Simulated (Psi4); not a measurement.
**wB97M-V/aug-cc-pVDZ run of COF2 (carbonyl fluoride)**

Aim: the vertical singlet–triplet gap of COF2 (carbonyl fluoride) at wB97M-V/aug-cc-pVDZ, from 2 runs. 

The calculation is run with Psi4 1.11.

3 further runs of the same task are left out: 3 that didn't finish.

**Measured values to compare with.**

From NIST CCCBDB, for the gas: dipole moment 0.95 D.

The results are compared with them further down.

**1. The structure to begin with**

COF2: 4 atoms, total charge 0, spin state singlet. SMILES: `O=C(F)F`. The coordinates come from a PBE0-D4/def2-TZVP relaxation.

Bond lengths: O1–C2 1.169 Å, C2–F3 1.309 Å, C2–F4 1.309 Å. Angles: O1–C2–F3 126.1°, O1–C2–F4 126.1°, F3–C2–F4 107.8°.

**2. The energy at wB97M-V/aug-cc-pVDZ**

cf2o_ase.py reads:

```python
import numpy as np
from ase.calculators.psi4 import Psi4
from ase import Atoms

a = Atoms(['O', 'C', 'F', 'F'], positions=[
    [-1.242660, -0.157400, 0.153910],
    [-0.091830, -0.011630, 0.011370],
    [0.845490, -0.826670, 0.424670],
    [0.488990, 0.995700, -0.589960],
])
calc = Psi4(atoms=a, method='wb97m-v', basis='aug-cc-pVDZ', memory='2200MB', num_threads=1, charge=0, multiplicity=1, label='psi4-calc')
calc.psi4.set_options({'puream': True, 'e_convergence': 1e-09, 'd_convergence': 1e-08, 'scf_type': 'pk', 'dft_radial_points': 99, 'dft_spherical_points': 590})
a.calc = calc

print(f'energy: {a.get_potential_energy():.6f} eV')
```

The run is started by

```bash
$ python cf2o_ase.py
```

psi4-calc.dat:

```text
[...]
  Running in c1 symmetry.
[...]
  Nuclear repulsion =  120.136422940772235
[...]
  Multiplicity = 1
[...]
  Nalpha       = 16
  Nbeta        = 16
[...]
    Number of basis functions: 92
[...]
   @RKS iter   1:  -312.83555744321177   -2.96504e-01   7.12232e-03 DIIS/ADIIS
[...]
   @RKS iter  11:  -312.99134923306997   -3.01270e-12   4.49432e-09 DIIS
[...]
    Orbital Energies [Eh]
    ---------------------
    Doubly Occupied:
       1A    -25.014662     2A    -25.014654     3A    -19.411937
       4A    -10.633580     5A     -1.491657     6A     -1.419649
       7A     -1.259456     8A     -0.829585     9A     -0.754681
      10A     -0.708344    11A     -0.677853    12A     -0.604942
      13A     -0.598202    14A     -0.583891    15A     -0.516657
      16A     -0.474547
[...]
  @RKS Final Energy:  -312.99134923306997
   => Energetics <=
    Nuclear Repulsion Energy =            120.1364229407722348
    One-Electron Energy =                -670.2403933601734707
    Two-Electron Energy =                 262.5397752052508622
    DFT Exchange-Correlation Energy =     -25.5597409664131980
    Empirical Dispersion Energy =           0.0000000000000000
    VV10 Nonlocal Energy =                  0.1325869474935485
    Total Energy =                       -312.9913492330699682
[...]
 Multipole Moments:
 ------------------------------------------------------------------------------------
     Multipole            Electronic (a.u.)      Nuclear  (a.u.)        Total (a.u.)
 ------------------------------------------------------------------------------------
 L = 1.  Multiply by 2.5417464519 to convert [e a0] to [Debye]
 Dipole X            :          1.5678154           -1.1401014            0.4277141
 Dipole Y            :          0.1985932           -0.1444089            0.0541843
 Dipole Z            :         -0.1941902            0.1412094           -0.0529808
 Magnitude           :                                                    0.4343757
[...]
```

The script printed:

```text
energy: -8516.928426 eV
```

It took 2 min on 1 thread of Intel Xeon at 2.50GHz (Skylake/Cascade Lake), shared host; peak memory 1.2 GiB.

**3. The triplet at the same level**

cf2o.xyz reads:

```xyz
4
CF2O
O     -1.242660    -0.157400     0.153910
C     -0.091830    -0.011630     0.011370
F      0.845490    -0.826670     0.424670
F      0.488990     0.995700    -0.589960
```

cf2o.py reads:

```python
import psi4

psi4.set_memory(2200000000)
psi4.set_num_threads(1)
psi4.core.set_output_file('output.dat', False)

with open('cf2o.xyz') as f:
    atoms = ''.join(f.readlines()[2:])
mol = psi4.geometry('0 3\n' + atoms + 'symmetry c1')

psi4.set_options({
    'basis': 'aug-cc-pVDZ',
    'reference': 'uks',
    'puream': True,
    'e_convergence': 1e-09,
    'd_convergence': 1e-08,
    'scf_type': 'pk',
    'dft_radial_points': 99,
    'dft_spherical_points': 590,
    'maxiter': 100,
})

e_tot = psi4.energy("wb97m-v")
print('E =', round(e_tot, 9))
```

The run is started by

```bash
$ python cf2o.py
```

output.dat:

```text
[...]
  Running in c1 symmetry.
[...]
  Nuclear repulsion =  120.136422940772235
[...]
  Multiplicity = 3
[...]
  Nalpha       = 17
  Nbeta        = 15
[...]
    Number of basis functions: 92
[...]
   @UKS iter   1:  -312.65077075072588   -1.11717e-01   4.25170e-03 ADIIS/DIIS
[...]
   @UKS iter  15:  -312.73823942414782   -1.87583e-12   2.75237e-09 DIIS
[...]
   @S^2 Observed:                2.004890340E+00
[...]
    Orbital Energies [Eh]
    ---------------------
    Alpha Occupied:
       1A    -24.989534     2A    -24.989532     3A    -19.507703
       4A    -10.527752     5A     -1.466510     6A     -1.393690
       7A     -1.334947     8A     -0.810969     9A     -0.752796
      10A     -0.718171    11A     -0.704636    12A     -0.607905
      13A     -0.595413    14A     -0.588234    15A     -0.580214
      16A     -0.550438    17A     -0.217147
    Alpha Virtual:
      18A      0.032227    19A      0.063974    20A      0.064648
      21A      0.065898    22A      0.168763    23A      0.172576
      24A      0.188177    25A      0.213809    26A      0.230389
[...]
  @UKS Final Energy:  -312.73823942414782
   => Energetics <=
    Nuclear Repulsion Energy =            120.1364229407722348
    One-Electron Energy =                -670.2401542486253447
    Two-Electron Energy =                 262.8278066706803315
    DFT Exchange-Correlation Energy =     -25.5948636339797631
    Empirical Dispersion Energy =           0.0000000000000000
    VV10 Nonlocal Energy =                  0.1325488470046565
    Total Energy =                       -312.7382394241478210
[...]
 Multipole Moments:
 ------------------------------------------------------------------------------------
     Multipole            Electronic (a.u.)      Nuclear  (a.u.)        Total (a.u.)
 ------------------------------------------------------------------------------------
 L = 1.  Multiply by 2.5417464519 to convert [e a0] to [Debye]
 Dipole X            :          0.9071739           -1.1401014           -0.2329275
 Dipole Y            :          0.1149119           -0.1444089           -0.0294970
 Dipole Z            :         -0.1123624            0.1412094            0.0288470
 Magnitude           :                                                    0.2365532
[...]
```

Standard output:

```text
E = -312.738239424
```

Wall time 3 min (1 thread of Intel Xeon at 2.50GHz (Skylake/Cascade Lake), shared host); peak memory 1.2 GiB.

**4. Outcome**

At wB97M-V/aug-cc-pVDZ:

```
                                        quantity          value
                           singlet: total energy  -312.99135 Eh
                          singlet: dipole moment         1.10 D
                            singlet: HOMO energy      -12.91 eV
                            singlet: LUMO energy        0.81 eV
                          singlet: HOMO–LUMO gap       13.73 eV
                           triplet: total energy  -312.73824 Eh
                          triplet: dipole moment         0.60 D
     triplet: HOMO energy (highest over α and β)       -5.91 eV
      triplet: LUMO energy (lowest over α and β)       -4.82 eV
                                   triplet: ⟨S²⟩          2.005
vertical energy of the triplet above the singlet       6.887 eV
```

What this shows: At this shape the triplet lies 6.89 eV (159 kcal/mol) above the singlet. At wB97M-V/aug-cc-pVDZ: Experiment gives 0.95 D for the dipole moment (NIST CCCBDB), so the computed value is 0.15 D (16 %) too high.
